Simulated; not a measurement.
# AlC2 (doublet): one geometry, many settings

What do other methods and options give for AlC2 (doublet) at this geometry, and how long do they take?

The runs use an electronic-structure code, Gaussian basis; the settings change from run to run.

25 further runs of the same task are left out: 3 for a known fault of the program, 6 that didn't finish, 16 set aside as unsound or not needed. Runs told in other sessions of the task aren't counted.

**1. What is computed**

The geometry is a PBE0/def2-TZVP stationary point (not a proven minimum).

3 atoms, charge 0, spin multiplicity 2.

Atoms are counted from 1 here; the program's logs count them from 0.

Bond lengths: C1–Al2 1.920 Å, Al2–C3 1.920 Å. Angles: C1–Al2–C3 180.0°.

**2. CISD/def2-SVP**

File in.yaml:

```yaml
crystal:
  periodic: [false, false, false]
  atoms:
    - {symbol: C, position_ang: [0.000000, 0.000000, 1.920050]}
    - {symbol: Al, position_ang: [0.000000, 0.000000, 0.000000]}
    - {symbol: C, position_ang: [0.000000, 0.000000, -1.920050]}
basis:
  gaussian: {orbitals: def2-SVP}
magnetization: {spin_polarized: false, initial_magnetization: 1}
correlation: {active_space: {ras: {orbitals: [5, 1, 33], electrons: 11, max_holes: 2, max_particles: 2}, fixed_orbitals: true}}
```

Run with:

```bash
$ dft run in.yaml --threads 1 --pin off --events-out ev --progress --plain --max-ram 2393MiB
```

Log:

```text
Functional definition: HF
  name "HF"
  cite "Fock, Z. Phys. 61, 126 (1930) doi:10.1007/BF01340294"
  parent pbe
  exchange = exact_x
  correlation = 0
446 factors; integrals over basis functions are off by at most 8.6e-4 eV
mean field evaluation 1: about -8624.7089 eV, gradient 1.2e1 eV
mean field evaluation 2: about -8624.7119 eV, gradient 1.2e1 eV
mean field evaluation 4: about -8626.2274 eV, gradient 2.9e0 eV
mean field evaluation 8: about -8626.3699 eV, gradient 3.2e-2 eV
mean field evaluation 16: about -8626.3699 eV, gradient 5.8e-4 eV
mean field evaluation 32: about -8626.3699 eV, gradient 3.5e-5 eV
mean field evaluation 64: about -8627.1688 eV, gradient 1.3e0 eV
mean field evaluation 96: about -8627.1768 eV, gradient 1.8e-1 eV
mean field evaluation 128: about -8626.3931 eV, gradient 1.3e0 eV
mean field evaluation 160: about -8627.4700 eV, gradient 4.8e0 eV
mean field evaluation 192: about -8628.0344 eV, gradient 1.1e-1 eV
mean field evaluation 224: about -8627.7729 eV, gradient 6.1e-1 eV
mean field -8628.03540300 eV, -317.0744527678 hartree, gradient 1.5e-6 eV, S^2 0.750000; 19 other end points of the search recorded, 0 dependent functions left out
reference -8628.03540300 eV, -317.0744527678 hartree; 13, 12 occupied and 33, 34 virtual orbitals, 446 factors
state -8634.79454021 eV, -317.3228464789 hartree
Total energy: -8634.79454021 eV, -317.3228464789 hartree
```

It took 2.6 s on 1 thread of AMD EPYC 9R45, shared host.

From the report: 19,820 determinants.

**3. MP2 on UHF/6-31G**

File in.yaml:

```yaml
crystal:
  periodic: [false, false, false]
  atoms:
    - {symbol: C, position_ang: [0.000000, 0.000000, 1.920050]}
    - {symbol: Al, position_ang: [0.000000, 0.000000, 0.000000]}
    - {symbol: C, position_ang: [0.000000, 0.000000, -1.920050]}
basis:
  gaussian: {orbitals: 6-31G}
magnetization: {spin_polarized: true, initial_magnetization: 1}
correlation: {method: mp2, electrons: outside_noble_gas}
scf: {lower_state_search: light}
output: {forces: true}
```

Same command.

Log, cut to the lines that bear on the results:

```text
Functional definition: HF
  name "HF"
  cite "Fock, Z. Phys. 61, 126 (1930) doi:10.1007/BF01340294"
  parent pbe
[...]
392 factors; integrals over basis functions are off by at most 8.9e-5 eV
[...]
mean field -8634.02638402 eV, -317.2946172594 hartree, gradient 1.8e-6 eV, S^2 2.736775; 28 other end points of the search recorded, 0 dependent functions left out
7 core orbitals not correlated: weight in the atoms' cores, before any rotation towards them, 1.000 or more for the frozen orbitals, at most 0.000 for the correlated occupied ones
reference -8634.02638402 eV, -317.2946172594 hartree; 6, 5 occupied and 18, 19 virtual orbitals, 392 factors
second order -3.11185212 eV of doubles, -0.00000000 eV of singles
[...]
WARN: the results are in doubt because the forces break the atoms' symmetry
Total energy: -8637.13823613 eV, -317.4089757154 hartree
Atom 0 at     0.000000     0.000000     1.920050 Å, force     0.000000     0.000000     0.837001 eV/Å
Atom 1 at     0.000000     0.000000     0.000000 Å, force    -0.000000    -0.000000    -0.699689 eV/Å
Atom 2 at     0.000000     0.000000    -1.920050 Å, force     0.000000     0.000000    -0.137312 eV/Å
Dipole moment:    -0.000000    -0.000000    -0.591548 e Å
In doubt: the forces break the atoms' symmetry
```

Run time: 0.9 s. Hardware: 1 thread of AMD EPYC 9R45, shared host.

From the report: ⟨S²⟩ of the determinant 2.737 (pure doublet: 0.75). The determinant of MP2 (⟨S²⟩ 2.74) is far from a pure spin state, so its energy mixes those of several spin states; that is harmless only where they are near-degenerate. Mind the lines of doubt at the end of the log.

**4. CASSCF(7,6)/cc-pVDZ**

File in.yaml:

```yaml
crystal:
  periodic: [false, false, false]
  atoms:
    - {symbol: C, position_ang: [0.000000, 0.000000, 1.920050]}
    - {symbol: Al, position_ang: [0.000000, 0.000000, 0.000000]}
    - {symbol: C, position_ang: [0.000000, 0.000000, -1.920050]}
basis:
  gaussian: {orbitals: cc-pVDZ}
magnetization: {spin_polarized: false, initial_magnetization: 1}
correlation: {active_space: {window: {electrons: 7, orbitals: 6}, states: [{multiplicity: 2, weights: [0.5, 1, 0.5]}, {multiplicity: 4, weights: [1]}]}}
scf: {lower_state_search: full}
```

Launched as before.

Log, cut to the lines that bear on the results:

```text
Functional definition: HF
  name "HF"
  cite "Fock, Z. Phys. 61, 126 (1930) doi:10.1007/BF01340294"
  parent pbe
[...]
829 factors; integrals over basis functions are off by at most 2.0e-7 eV
[...]
mean field -8632.34357450 eV, -317.2327751503 hartree, gradient 2.7e-6 eV, S^2 0.750000; 26 other end points of the search recorded, 0 dependent functions left out
reference -8632.34357450 eV, -317.2327751503 hartree; 13, 12 occupied and 33, 34 virtual orbitals, 829 factors
state -8635.46849248 eV, -317.3476137678 hartree
state -8634.11121247 eV, -317.2977346475 hartree
state -8634.06889792 eV, -317.2961796163 hartree
state -8635.44314534 eV, -317.3466822775 hartree
Total energy: -8634.77435100 eV, -317.3221045390 hartree
```

Wall time 6 s (1 thread of AMD EPYC 9R45, shared host).

From the report: 300 determinants; active occupations (of the averaged states) 1.59, 1.39, 1.26, 0.95, 0.92, 0.91.

**5. CASSCF(7,4)/cc-pVDZ**

File in.yaml:

```yaml
crystal:
  periodic: [false, false, false]
  atoms:
    - {symbol: C, position_ang: [0.000000, 0.000000, 1.920050]}
    - {symbol: Al, position_ang: [0.000000, 0.000000, 0.000000]}
    - {symbol: C, position_ang: [0.000000, 0.000000, -1.920050]}
basis:
  gaussian: {orbitals: cc-pVDZ, point_charges: [{charge: 0.50, position_ang: [4.555, 0.635, 0.590]}]}
magnetization: {spin_polarized: false, initial_magnetization: 1}
correlation: {active_space: {window: {electrons: 7, orbitals: 4}}}
```

Launched as before.

Log, cut to the lines that bear on the results:

```text
Functional definition: HF
  name "HF"
  cite "Fock, Z. Phys. 61, 126 (1930) doi:10.1007/BF01340294"
  parent pbe
[...]
448 factors; integrals over basis functions are off by at most 5.6e-4 eV
[...]
mean field -8632.35194208 eV, -317.2330826533 hartree, gradient 2.5e-6 eV, S^2 0.750000; 19 other end points of the search recorded, 0 dependent functions left out
reference -8632.35194208 eV, -317.2330826533 hartree; 13, 12 occupied and 33, 34 virtual orbitals, 448 factors
state -8632.35194208 eV, -317.2330826533 hartree
Total energy: -8632.35194208 eV, -317.2330826533 hartree
```

Wall time 3.1 s (1 thread of AMD EPYC 9R45, shared host).

From the report: 4 determinants; active occupations 2.00, 2.00, 2.00, 1.00. With so small a space the active step adds no correlation: the energy is the mean field's.

**6. CISD/cc-pVDZ**

File in.yaml:

```yaml
crystal:
  periodic: [false, false, false]
  atoms:
    - {symbol: C, position_ang: [0.000000, 0.000000, 1.920050]}
    - {symbol: Al, position_ang: [0.000000, 0.000000, 0.000000]}
    - {symbol: C, position_ang: [0.000000, 0.000000, -1.920050]}
basis:
  gaussian: {orbitals: cc-pVDZ}
magnetization: {spin_polarized: false, initial_magnetization: 1}
correlation: {active_space: {ras: {orbitals: [5, 1, 33], electrons: 11, max_holes: 2, max_particles: 2}, fixed_orbitals: true}}
accuracy: high
output: {forces: true}
```

Same command.

Log, cut to the lines that bear on the results:

```text
Functional definition: HF
  name "HF"
  cite "Fock, Z. Phys. 61, 126 (1930) doi:10.1007/BF01340294"
  parent pbe
[...]
920 factors; integrals over basis functions are off by at most 2.9e-9 eV
[...]
mean field -8632.34357456 eV, -317.2327751523 hartree, gradient 2.8e-8 eV, S^2 0.750000; 19 other end points of the search recorded, 0 dependent functions left out
reference -8632.34357456 eV, -317.2327751523 hartree; 13, 12 occupied and 33, 34 virtual orbitals, 920 factors
state -8639.24395239 eV, -317.4863593605 hartree
[...]
WARN: the results are in doubt because the forces break the atoms' symmetry
Total energy: -8639.24395239 eV, -317.4863593605 hartree
Atom 0 at     0.000000     0.000000     1.920050 Å, force     0.000000    -0.000000     1.297418 eV/Å
Atom 1 at     0.000000     0.000000     0.000000 Å, force    -0.000000    -0.000000    -0.783506 eV/Å
Atom 2 at     0.000000     0.000000    -1.920050 Å, force    -0.000000     0.000000    -0.513912 eV/Å
Dipole moment:     0.000000     0.000000     0.117445 e Å
In doubt: the forces break the atoms' symmetry
```

Wall time 4.5 s (1 thread of AMD EPYC 9R45, shared host).

From the report: 19,820 determinants. Mind the lines of doubt at the end of the log.

**7. CCSDT(Q) on ROHF/STO-3G**

File in.yaml:

```yaml
crystal:
  periodic: [false, false, false]
  atoms:
    - {symbol: C, position_ang: [0.000000, 0.000000, 1.920050]}
    - {symbol: Al, position_ang: [0.000000, 0.000000, 0.000000]}
    - {symbol: C, position_ang: [0.000000, 0.000000, -1.920050]}
basis:
  gaussian: {orbitals: STO-3G}
magnetization: {spin_polarized: false, initial_magnetization: 1}
correlation: {method: ccsdt_q, electrons: all}
```

The command is unchanged.

Log, cut to the lines that bear on the results:

```text
Functional definition: HF
  name "HF"
  cite "Fock, Z. Phys. 61, 126 (1930) doi:10.1007/BF01340294"
  parent pbe
[...]
318 factors; integrals over basis functions are off by at most 2.6e-8 eV
[...]
mean field -8525.53821999 eV, -313.3077507671 hartree, gradient 1.8e-6 eV, S^2 0.750000; 20 other end points of the search recorded, 0 dependent functions left out
[...]
determinant -8525.53821999 eV, -313.3077507671 hartree, with singles and doubles -8530.50550492 eV, -313.4902951213 hartree
determinant -8525.27108387 eV, -313.2979336959 hartree, with singles and doubles -8529.69650570 eV, -313.4605649484 hartree
determinant -8524.40910345 eV, -313.2662564998 hartree, with singles and doubles -8529.90812919 eV, -313.4683419684 hartree
determinant -8523.86775426 eV, -313.2463622839 hartree, with singles and doubles -8528.77023682 eV, -313.4265251949 hartree
[...]
determinant -8525.53821999 eV, -313.3077507671 hartree, with singles and doubles -8530.83545201 eV, -313.5024204535 hartree
determinant -8522.60074405 eV, -313.1998005175 hartree, with singles and doubles -8530.43206285 eV, -313.4875961751 hartree
determinant -8520.24834464 eV, -313.1133514339 hartree, with singles and doubles -8531.94982479 eV, -313.5433728978 hartree
[...]
unrestricted determinant -8529.79530243 eV, -313.4641956614 hartree, S^2 2.7491
reference -8520.24834464 eV, -313.1133514339 hartree; 13, 12 occupied and 6, 7 virtual orbitals, 318 factors
second order -14.17908724 eV of doubles, -0.07032031 eV of singles
cycle   1  -11.70147304 eV  change    7.1e-6 eV  update   7.5e-2
[...]
cycle  47  -12.49333138 eV  change   -8.8e-7 eV  update   1.2e-6
perturbative correction -0.77073707 eV, -0.0283240650 hartree
WARN: the results are in doubt because among natural orbitals the method converges to other amplitudes
Total energy: -8533.51241310 eV, -313.6007969589 hartree
In doubt: among natural orbitals the method converges to other amplitudes
```

Wall time 14 s (1 thread of AMD EPYC 9R45, shared host); peak memory 0.61 GiB.

From the report: correlation -13.2641 eV; T1 0.218; largest double amplitude 0.40. Mind the lines of doubt at the end of the log.

**8. All runs side by side**

 † marks a result that the program doubts.

```
                                       level         correlated  functions  energy (eV)   time
                               CISD/def2-SVP  outside noble gas         46   -8634.7945  2.6 s
                          MP2 on UHF/6-31G †  outside noble gas         31   -8637.1382  0.9 s
CASSCF(7,6)/cc-pVDZ (mean of several states)                            46   -8634.7744    6 s
 CASSCF(7,4)/cc-pVDZ (beside a point charge)                            46   -8632.3519  3.1 s
                              CISD/cc-pVDZ †  outside noble gas         46   -8639.2440  4.5 s
                   CCSDT(Q) on ROHF/STO-3G †                all         19   -8533.5124   14 s
```

**9. Results**

| quantity | value |
| --- | --- |
| runs | 6 |
| quickest | MP2 on UHF/6-31G †, 0.9 s |
| slowest | CCSDT(Q) on ROHF/STO-3G †, 14 s |

What this shows: Total energies in different bases, with other cores or another treatment of relativity can't be set against each other. CCSDT(Q) on ROHF/STO-3G † took 16 times as long as MP2 on UHF/6-31G †; the jobs differ in more than the method.
